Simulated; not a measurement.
According to plane-wave PAW r²SCAN, BAs in the zinc blende structure (F-43m) relaxes to a = 4.784 Å. As has 4 nearest neighbours from 2.07 Å (tetrahedral); B has 4 nearest neighbours from 2.07 Å (tetrahedral).

It is gapped at this level: 1.37 eV (indirect). The valence maximum lies at Γ and the conduction minimum on the Γ–X line, 79 % of the way from Γ (6 equivalent valleys). The screened hybrid HSE06 puts the gap at 1.83 eV. Gap from r²SCAN with spin–orbit coupling: 1.31 eV. Electrons at the band edge weigh 0.21, 0.21, 1.1 mₑ (principal values).

The bulk modulus is 141 GPa. The relaxed-ion elastic constants in GPa are C11 = 289, C12 = 66.6, C44 = 157. The elastic constants imply a Debye temperature near 701 K. Perturbation theory gives ε∞ = 9.32. Letting the ions move raises it to ε0 = 9.37. Born charges are As +0.37, B -0.37 e. The phonon dispersion is stable (no imaginary branch). Without the LO–TO term the highest mode at Γ lies at 697 cm^-1. Bader charges are As -0.21, B +0.21 e.

Measured, for comparison: gap (eV) 1.82 [indirect, absorption edge; room temperature; sources disagree; as given in Joon Sang Kang, Man Li, Huan Wu et al., Applied Physics Letters (2019), arXiv:1911.11281] against 1.37 (1.31 with spin–orbit coupling); HSE06 1.83; a (Å) 4.777 [room temperature; as given in M J Lucero, T M Henderson, G E Scuseria, Journal of Physics Condensed Matter (2012), arXiv:1111.4515] against 4.784; B₀ (GPa) 142 [temperature not stated; as given in PMC11618452 (zinc blende boron arsenide), quoting Tian et al.] against 141. The calculation is for a static lattice.

Symmetry was held in the r²SCAN relaxation. Spin–orbit coupling is left out wherever it is not named.

Potentials: the later of the program's two PAW sets.
